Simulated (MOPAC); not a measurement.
Input for MOPAC: PM3 on CH4O (SMILES CO), a point of a bond scan (R = 3.836 Å).

```
PM3 1SCF PRECISE CHARGE=0 THREADS=1
CH4O

C     -0.62975669 1     0.15473928 1     0.15036511 1
O      2.90345243 1    -0.93172676 1    -0.87449320 1
H     -0.79856416 1     0.05001788 1     1.22795987 1
H     -1.32460837 1    -0.50222009 1    -0.37088788 1
H     -0.84623247 1     1.18809559 1    -0.14286853 1
H      3.54184405 1    -0.36715588 1    -0.42797890 1
```

Program output:

```
*******************************************************************************
 **                                                                           **
 **                              MOPAC v23.2.5                                **
 **                                                                           **
 *******************************************************************************
 ** MOPAC's Digital Object Identifier: https://doi.org/10.5281/zenodo.6511958 **
 **                                                                           **
 ** Please cite the open-source release paper for use of this MOPAC version:  **
 ** J. E. Moussa and J. J. P. Stewart (2026)                                  **
 ** MOPAC: An open-source semiempirical molecular orbital program             **
 ** J. Open Source Softw., 11(119), 8025, https://doi.org/10.21105/joss.08025 **
 *******************************************************************************

                              PM3 CALCULATION RESULTS

 *******************************************************************************
 *  PM3        - The PM3 Hamiltonian to be used
 *
 *
 *
 *                 CHARGE ON SYSTEM = 0
 *
 *
 *
 *  PRECISE    - TIGHTER CRITERIA TO BE USED
 *  1SCF       - DO 1 SCF AND THEN STOP
 *  THREADS=1  - MULTI-THREADING NOT USED
 *  T=         - A TIME OF 172800.0 SECONDS REQUESTED
 *  DUMP=N     - RESTART FILE WRITTEN EVERY 7200.0 SECONDS REQUESTED
 *******************************************************************************
PM3 1SCF PRECISE CHARGE=0 THREADS=1
 CH4O

   ATOM   CHEMICAL          X               Y               Z
  NUMBER   SYMBOL      (ANGSTROMS)     (ANGSTROMS)     (ANGSTROMS)

     1       C         -0.62975669  *   0.15473928  *   0.15036511  *
     2       O          2.90345243  *  -0.93172676  *  -0.87449320  *
     3       H         -0.79856416  *   0.05001788  *   1.22795987  *
     4       H         -1.32460837  *  -0.50222009  *  -0.37088788  *
     5       H         -0.84623247  *   1.18809559  *  -0.14286853  *
     6       H          3.54184405  *  -0.36715588  *  -0.42797890  *



          CARTESIAN COORDINATES

    NO.       ATOM           X           Y           Z

     1         C         -0.6298      0.1547      0.1504
     2         O          2.9035     -0.9317     -0.8745
     3         H         -0.7986      0.0500      1.2280
     4         H         -1.3246     -0.5022     -0.3709
     5         H         -0.8462      1.1881     -0.1429
     6         H          3.5418     -0.3672     -0.4280

  H: (PM3): J. J. P. STEWART, J. COMP. CHEM. 10, 209 (1989).
  C: (PM3): J. J. P. STEWART, J. COMP. CHEM. 10, 209 (1989).
  O: (PM3): J. J. P. STEWART, J. COMP. CHEM. 10, 209 (1989).

           Empirical Formula: C H4 O  =     6 atoms



      MOLECULAR POINT GROUP   :   Cs


      RHF CALCULATION, NO. OF DOUBLY OCCUPIED LEVELS = 7



 ALL CONVERGERS ARE NOW FORCED ON
 SHIFT=10, PULAY ON, CAMP-KING ON
 AND ITERATION COUNTER RESET



 -------------------------------------------------------------------------------
 PM3 1SCF PRECISE CHARGE=0 THREADS=1
 CH4O



     1SCF WAS SPECIFIED, SO BFGS WAS NOT USED
     SCF FIELD WAS ACHIEVED


                              PM3 CALCULATION
                                                       MOPAC v23.2.5 Linux




          FINAL HEAT OF FORMATION =        133.23319 KCAL/MOL =     557.44767 KJ/MOL


          COSMO AREA              =         89.65 SQUARE ANGSTROMS
          COSMO VOLUME            =         63.18 CUBIC ANGSTROMS

          IONIZATION POTENTIAL    =          8.001099 EV
          HOMO LUMO ENERGIES (EV) =         -8.001 -4.128
          NO. OF FILLED LEVELS    =          7
          MOLECULAR WEIGHT        =         32.0420         POINT GROUP:  Cs

          MOLECULAR DIMENSIONS (Angstroms)

            Atom       Atom       Distance
            H     6    H     4     4.86866
            O     2    H     5     2.32716
            H     3    O     2     1.64646


          SCF CALCULATIONS        =          1





   ATOM   CHEMICAL          X               Y               Z
  NUMBER   SYMBOL      (ANGSTROMS)     (ANGSTROMS)     (ANGSTROMS)

     1       C         -0.62975669  *   0.15473928  *   0.15036511  *
     2       O          2.90345243  *  -0.93172676  *  -0.87449320  *
     3       H         -0.79856416  *   0.05001788  *   1.22795987  *
     4       H         -1.32460837  *  -0.50222009  *  -0.37088788  *
     5       H         -0.84623247  *   1.18809559  *  -0.14286853  *
     6       H          3.54184405  *  -0.36715588  *  -0.42797890  *

                             CARTESIAN COORDINATES

   1    C       -0.629756690     0.154739280     0.150365110
   2    O        2.903452430    -0.931726760    -0.874493200
   3    H       -0.798564160     0.050017880     1.227959870
   4    H       -1.324608370    -0.502220090    -0.370887880
   5    H       -0.846232470     1.188095590    -0.142868530
   6    H        3.541844050    -0.367155880    -0.427978900


           Empirical Formula: C H4 O  =     6 atoms



      MOLECULAR POINT GROUP   :   Cs


                  EIGENVALUES
 -31.49278 -29.09144 -15.13652 -15.10759 -13.86759 -10.32274  -8.00110  -4.12831
   2.50612   3.02777   3.05901   6.46059


              NET ATOMIC CHARGES AND DIPOLE CONTRIBUTIONS

  ATOM NO.   TYPE          CHARGE      No. of ELECS.   s-Pop       p-Pop
    1          C           0.198829        3.8012     1.23745     2.56372
    2          O          -0.444002        6.4440     1.88901     4.55499
    3          H           0.032917        0.9671     0.96708
    4          H           0.034748        0.9653     0.96525
    5          H           0.032893        0.9671     0.96711
    6          H           0.144615        0.8554     0.85539
 DIPOLE           X         Y         Z       TOTAL
 POINT-CHG.    -4.814     1.992     1.821     5.519
 HYBRID         0.199     0.397     0.323     0.549
 SUM           -4.615     2.389     2.144     5.622


          ATOMIC ORBITAL ELECTRON POPULATIONS

     Atom    s        px        py        pz
    1  C   1.23745   0.65213   0.95552   0.95608
    2  O   1.88901   1.26627   1.56612   1.72260
    3  H   0.96708
    4  H   0.96525
    5  H   0.96711
    6  H   0.85539

 **********************
 *                    *
 * JOB ENDED NORMALLY *
 *                    *
 **********************




 == MOPAC DONE ==
```

The run finished.

Cost: roughly 0.07 core-seconds.
